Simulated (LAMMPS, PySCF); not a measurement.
**Rock-salt MgO, bulk modulus B0**

Reference value: 170 GPa (measured, 0 K value with the zero-point phonon effect removed; as tabulated in Mejia-Rodriguez and Trickey (2018), arXiv:1807.09216).

```tsv
level (code)	value (GPa)	cell (Å³/atom)
ionic model catlow1992 (shell model, LAMMPS)	211	9.54
PBE (PySCF)	[?]	9.64
PBE0 (PySCF)	167 ± 5	9.29
Hartree–Fock (PySCF)	183 ± 5	9.14
MP2 (PySCF)	[?]	9.57
CCSD (PySCF)	160 ± 5	9.43
CCSD(T) (PySCF)	156 ± 5	9.50
```

Some entries are withheld; supply them.


- PBE (PySCF), value (GPa): 149 ± 4
- MP2 (PySCF), value (GPa): 152 ± 5

Errors against the reference: ionic model catlow1992 +24 %, PBE -12.4 %, PBE0 -1.8 %, Hartree–Fock +7.6 %, MP2 -10.6 %, CCSD -5.9 %, CCSD(T) -8.2 %.

Leaving aside ionic model catlow1992 (such potentials are often fitted to it): Closest of the ranked levels: PBE0 (-1.8 %). Once the reference is moved by up to 1.9 % (a margin picked here for doubts on the reference and the settings) and values within 1.7 % count as equal, the farthest can be PBE (-12.4 %) or Hartree–Fock (+7.6 %). This leaves out the bars on the computed values, which overlap among PBE, MP2 and CCSD(T), among MP2, CCSD(T) and CCSD, and for CCSD and PBE0, so the order within each of these groups is open, and PBE0 is the closest by its central value only. Within 15 %: PBE, PBE0, Hartree–Fock, MP2, CCSD, CCSD(T).

A ± on a computed value is a rough bar: the spread of its extrapolation, a floor set from checks against published values, or a statistical error. Each level is taken at its own relaxed cell. MP2 and the coupled-cluster levels leave the Mg 2s and 2p shells out of the correlation, so their errors include that of the frozen core.

Empirical potentials (ionic model catlow1992) are fitted to chosen data: where that held the value shown, agreement is built in, and what lay outside the fit can be far off.

Differences are worked out from the printed values.
